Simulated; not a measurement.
Results of B3LYP (VWN-RPA form) (PAW) for CaCl₂ (Pnnm, No. 58).

Run with plane-wave cutoff 460 eV, 6×4×4 k mesh (along the axes of the cell as run), Fermi–Dirac smearing 0.01 eV, scalar-relativistic PAW data made under PBE.

Cell (measured lattice):

```yaml
crystal:
  lattice:
    - [4.20000, 0.00000, 0.00000]
    - [0.00000, 6.24000, 0.00000]
    - [0.00000, 0.00000, 6.43000]
  atoms:
    - { symbol: Ca, position: [0.00000, 0.00000, 0.00000] }
    - { symbol: Ca, position: [0.50000, 0.50000, 0.50000] }
    - { symbol: Cl, position: [0.00000, 0.27500, 0.32500] }
    - { symbol: Cl, position: [0.50000, 0.77500, 0.17500] }
    - { symbol: Cl, position: [0.50000, 0.22500, 0.82500] }
    - { symbol: Cl, position: [0.00000, 0.72500, 0.67500] }
```

Task: Give the computed band gap.

Result: 
band gap: 7.22 eV (on the SCF k mesh) (direct)

Measured, for comparison: band gap 6.9 eV (temperature not stated, not corrected to a static lattice; as tabulated in Aguado et al. (1999), arXiv:cond-mat/9901145).

Note: cell and atoms aren't relaxed at this level (largest force component 0.12 eV/Å, pressure 1.5 GPa).

Static lattice: no zero-point or thermal effects.

The program is a first-principles code.
